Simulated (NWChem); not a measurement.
# C3H3 (propargyl radical): levels of theory compared

We compute a comparison of 6 runs (UHF/STO-3G, UHF/3-21G, UB3LYP/6-31G*, UB3LYP/def2-SVPD, UM06-2X/def2-SVPD, UPBE0/def2-SVPD) of C3H3 (propargyl radical). 

Program for the calculation: NWChem 7.3.0.

4 further runs of the same task are left out: 4 set aside as unsound or not needed. Runs told in other sessions of the task aren't counted.

**What is known from experiment.**

Propargyl radical, C₃H₃: measured properties of the free and matrix-isolated molecule

Propargyl, H₂C–C≡CH, is a planar, resonance-stabilized radical whose unpaired electron is shared between the CH₂ carbon and the terminal acetylenic carbon. Its nearly linear carbon chain makes it a near-prolate top with one large and two small, nearly equal rotational constants.

For the gas-phase ground vibrational state, a combined fit to laboratory and interstellar rotational lines gives B = 9523.6746 ± 0.0041 MHz and C = 9206.8776 ± 0.0041 MHz (3σ) [1]. Earlier high-resolution infrared work gave A = 9.60847 ± 0.00018 cm⁻¹ and (B+C)/2 = 0.312386 ± 0.000012 cm⁻¹ (1σ), as quoted in [2]; the latter agrees with the rotational fit within its uncertainty.

The rotational fit also shows hyperfine coupling at both ends of the chain. The Fermi contact constants are −54.20 ± 0.12 MHz for the two equivalent methylenic hydrogens and −36.322 ± 0.025 MHz for the acetylenic one [1]. The dipolar components are T_aa = 17.400 ± 0.026 and T_bb = −17.220 ± 0.038 MHz for the acetylenic hydrogen, and T_aa = −14.122 ± 0.020 MHz for the methylenic ones (all 3σ) [1].

The dipole moment is small: Stark spectra in superfluid helium droplets, fitted with a rotational temperature of 0.37 K, give −0.150 ± 0.005 D, the magnitude being measured and the sign taken from ab initio calculation [2]. The equal magnitude adopted from earlier work in [1] appears to be the same determination.

The acetylenic C–H stretch has its band origin at 3322.292 ± 0.010 cm⁻¹ in the gas phase, quoted from earlier work, and at 3322.15 ± 0.01 cm⁻¹ in helium droplets [2]. In an argon matrix at 4 K, a band at 3309 cm⁻¹ is assigned to propargyl formed by pyrolysis of 2-cyclopentenone [4]; its lower position is probably a matrix shift. Earlier rare-gas matrix work also identified bands at 484 and 686 cm⁻¹ [2]. A harmonic calculation should place the C–H stretch roughly 130 cm⁻¹ above the observed fundamental.

The adiabatic ionization energy is 8.70 eV, from a strong band in the mass-selected threshold photoelectron spectrum of pyrolysis products, assigned with the help of a Franck–Condon simulation [3].

Sources

[1] "Detection of the propargyl radical at lambda 3 mm" (2021, arXiv:2112.05370)
[2] "Free Radicals in Superfluid Liquid Helium Nanodroplets: A Pyrolysis Source for the Production of Propargyl Radical" (2006, arXiv:physics/0608086)
[3] "Decomposition of Picolyl Radicals at High Temperature: A Mass Selective Threshold Photoelectron Spectroscopy Study" (2019, doi:10.1002/chem.201903937)
[4] "Thermal Decomposition of 2-Cyclopentenone" (2024, doi:10.1021/acs.jpca.4c05532)

This is context; the session makes no direct comparison.

## (1) The molecule

The species is C3H3 (6 atoms), meant as a doublet with charge 0. As SMILES, `[CH]=C=C`. The C3–H5 distance was set to 1.624 Å, away from the relaxed value. At this shape a bond of the SMILES string is far longer than usual.

Bond lengths: C1–C2 1.221 Å, C2–C3 1.363 Å, C1–H4 1.064 Å, C3–H6 1.083 Å. Angles: C1–C2–C3 180.0°, C2–C1–H4 180.0°, C2–C3–H6 120.7°. A long bond or contact: C3–H5 1.624 Å.

## (2) The energy at UHF/STO-3G (run 1)

Input file job.nw:

```
start job
title "propargyl radical"
memory 2200 mb

geometry units au noautosym nocenter noautoz
  C  -3.33168920 -0.67147638 -0.72774298
  C  -1.33984228 -0.10030666  0.28635965
  C   0.88438427  0.53770267  1.41900480
  H  -5.06772390 -1.16972157 -1.61100097
  H   3.52443371  0.44291401 -0.14322234
  H   0.93036130  1.11885015  3.38029485
end

basis spherical bse
  C library STO-3G
  H library STO-3G
end

scf
  doublet
  uhf
  thresh 1e-08
  maxiter 80
  print low
end

task scf
```

On the command line:

```console
nwchem job.nw > job.out
```

Log:

```text
[...]
  functions       =    18
[...]
  wavefunction    = UHF
[...]
         Total SCF energy =   -113.719885249398
      One electron energy =   -256.662136673728
      Two electron energy =     90.855812891020
 Nuclear repulsion energy =     52.086438533310
                       Sz =      0.5000
                 Sz(Sz+1) =      0.7500
                      S^2 =      1.5469
[...]
```

Run time: 1.7 s. Hardware: 1 thread of Intel Xeon Platinum 8223CL at 3.00GHz (Skylake/Cascade Lake), shared host; peak memory 0.098 GiB.

## (3) The energy at UHF/3-21G (run 2)

Input file input.nw:

```
start input
memory stack 880 mb heap 220 mb global 1100 mb
charge 0

geometry units angstroms noautosym nocenter noautoz
  C       -1.763054      -0.355330      -0.385105
  C       -0.709014      -0.053080       0.151535
  C        0.467996       0.284540       0.750905
  H       -2.681724      -0.618990      -0.852505
  H        1.865050       0.234380      -0.075790
  H        0.492326       0.592070       1.788775
end

basis spherical bse
  C library 3-21G
  H library 3-21G
end

scf
  nopen 1
  uhf
  thresh 1e-08
  maxiter 80
  print low
end

task scf energy
```

On the command line:

```console
nwchem input.nw > input.out
```

Log:

```text
[...]
  functions       =    33
[...]
  wavefunction    = UHF
[...]
         Total SCF energy =   -114.533724417690
      One electron energy =   -256.184648239914
      Two electron energy =     89.564481541536
 Nuclear repulsion energy =     52.086442280688
                       Sz =      0.5000
                 Sz(Sz+1) =      0.7500
                      S^2 =      1.3170
[...]
```

Run time: 1.9 s. Hardware: 1 thread of Intel Xeon Platinum 8223CL at 3.00GHz (Skylake/Cascade Lake), shared host; peak memory 0.099 GiB.

Runs 3 to 5 aren't shown in full; the table further down has their settings and results.

## (4) The energy at UPBE0/def2-SVPD (run 6)

Input file run.py:

```python
from ase import Atoms
from ase.calculators.nwchem import NWChem

system = Atoms('CCCHHH', positions=[
    [-1.763054, -0.355330, -0.385105],
    [-0.709014, -0.053080, 0.151535],
    [0.467996, 0.284540, 0.750905],
    [-2.681724, -0.618990, -0.852505],
    [1.865050, 0.234380, -0.075790],
    [0.492326, 0.592070, 1.788775],
])

calc = NWChem(
    label='c3h3',
    theory='dft',
    memory='2200 mb',
    basis='def2-SVPD',
    basispar='spherical bse',
    dft={'xc': 'pbe0', 'mult': '2', 'grid': 'xfine', 'convergence': 'energy 1e-08', 'iterations': '100', 'mulliken': None},
    task='energy',
)
system.calc = calc

print("Total energy (eV):", round(system.get_potential_energy(), 6))
```

On the command line:

```console
export ASE_NWCHEM_COMMAND="nwchem PREFIX.nwi > PREFIX.nwo"
python run.py
```

Log:

```text
Total energy (eV): -3148.234967
```

The calculator wrote c3h3.nwi:

```
title "c3h3"

permanent_dir c3h3

scratch_dir c3h3

start c3h3

geometry units angstrom nocenter noautosym noautoz
  C  -1.7630539999999999e+00 -3.5532999999999998e-01 -3.8510499999999998e-01
  C  -7.0901400000000003e-01 -5.3080000000000002e-02 1.5153500000000000e-01
  C  4.6799600000000002e-01 2.8454000000000002e-01 7.5090500000000004e-01
  H  -2.6817240000000000e+00 -6.1899000000000004e-01 -8.5250499999999996e-01
  H  1.8650500000000001e+00 2.3438000000000001e-01 -7.5789999999999996e-02
  H  4.9232599999999999e-01 5.9206999999999999e-01 1.7887750000000000e+00
end

memory 2200 mb

basis spherical bse noprint
   * library def2-SVPD
end

dft
  xc pbe0
  mult 2
  grid xfine
  convergence energy 1e-08
  iterations 100
  mulliken
end

task dft energy
```

c3h3.nwo:

```text
Northwest Computational Chemistry Package (NWChem) 7.3.0
             --------------------------------------------------------

           Job information
           ---------------

    nwchem branch   = 7.3.0
    use scalapack   = T
    input           = c3h3.nwi
    prefix          = c3h3.
    data base       = c3h3/c3h3.db
    status          = startup
    nproc           =        1

           Memory information
           ------------------

    heap     =     72089598 doubles =      550.0 Mbytes
    stack    =     72089595 doubles =      550.0 Mbytes
    global   =    144179200 doubles =     1100.0 Mbytes (distinct from heap & stack)
    total    =    288358393 doubles =     2200.0 Mbytes
    verify   = yes
    hardfail = no

           Directory information
           ---------------------

  0 permanent = c3h3
  0 scratch   = c3h3

                                NWChem Input Module
                                -------------------

                                       c3h3
                                       ----

[... 25 lines left out ...]
            Nuclear Dipole moment (a.u.)
[... 57 lines left out ...]
  convergence criterion.
[... 16 lines left out ...]
          Convergence on density requested:  1.00D-05
[... 21 lines left out ...]
          Spatial weights used:  Erf1
[... 3 lines left out ...]
          Convergence aids based upon iterative change in
[... 91 lines left out ...]
         Total DFT energy =     -115.695502013277
[... 1 line left out ...]
           Coulomb energy =      106.518060517401
[... 1 line left out ...]
 Nuclear repulsion energy =       52.086442280688
[... 602 lines left out ...]
                     DFT Final Beta Molecular Orbital Analysis
[... 682 lines left out ...]
   alpha     71     72     73     74     75     76     77     78     79     80
    beta     71     72     73     74     75     77     76     78     79     80
 overlap   0.993  0.988  0.993  0.991  0.997  0.999  0.993  0.993  0.998  1.000

   alpha     81     82     83     84
    beta     81     82     83     84
 overlap   1.000  0.999  0.999  1.000

     --------------------------
     Expectation value of S2:
     --------------------------
      <S2> =      0.7899 (Exact =     0.7500)

 center of mass
 --------------
 x =  -1.18040457 y =  -0.06185646 z =   0.34262075

 moments of inertia (a.u.)
 ------------------
          52.763177222363         -39.912175104385         -66.221654728063
         -39.912175104385         190.103385286185         -21.149201404359
         -66.221654728063         -21.149201404359         160.719735020733

     Multipole analysis of the density
     ---------------------------------

     L   x y z        total         alpha         beta         nuclear
     -   - - -        -----         -----         ----         -------
     0   0 0 0     -0.000000    -11.000000    -10.000000     21.000000

     1   1 0 0     -0.087760     12.168007     11.080044    -23.335810
[... 8 lines of this table left out ...]
     2   0 0 2    -12.910331    -22.612190    -20.091485     29.793344

 Task  times  cpu:       58.1s     wall:       58.1s
 Total times  cpu:       58.1s     wall:       58.1s
```

It took 59 s on 1 thread of Intel Xeon Platinum 8223CL at 3.00GHz (Skylake/Cascade Lake), shared host; peak memory 0.13 GiB.

## (5) The series

```csv
run,level,Cartesian functions,iteration cap,energy (Eh),⟨S²⟩,wall time
1,UHF/STO-3G,no,80,-113.719885,1.547,1.7 s
2,UHF/3-21G,no,80,-114.533724,1.317,1.9 s
3,UB3LYP/6-31G* (Cartesian functions),yes,100,-115.924370,0.781,30 s
4,UB3LYP/def2-SVPD,no,100,-115.849447,0.779,57 s
5,UM06-2X/def2-SVPD,no,100,-115.777916,0.788,77 s
6,UPBE0/def2-SVPD,no,100,-115.695502,0.790,59 s
```

## (6) What came out

```
                                 quantity          value
                      run 6: total energy  -115.69550 Eh
                     run 6: dipole moment         0.23 D
run 6: HOMO energy (highest over α and β)       -6.46 eV
 run 6: LUMO energy (lowest over α and β)       -2.43 eV
                              run 6: ⟨S²⟩          0.790
```

In words: Over runs 3, 4, 5, 6 the dipole moment (its size) runs from 0.14 D (UM06-2X/def2-SVPD) to 0.49 D (UB3LYP/6-31G*). The two ends differ in method and basis. Totals of different functionals can't be ranked against each other. In run 1 the basis is minimal, so the values are rough. Spin contamination of the reference: run 1 ⟨S²⟩ = 1.55, run 2 ⟨S²⟩ = 1.32. Where it is this large, the reference is a mixture of spin states, and values that rest on it are in doubt. All runs together took 3.8 min, the longest 77 s.
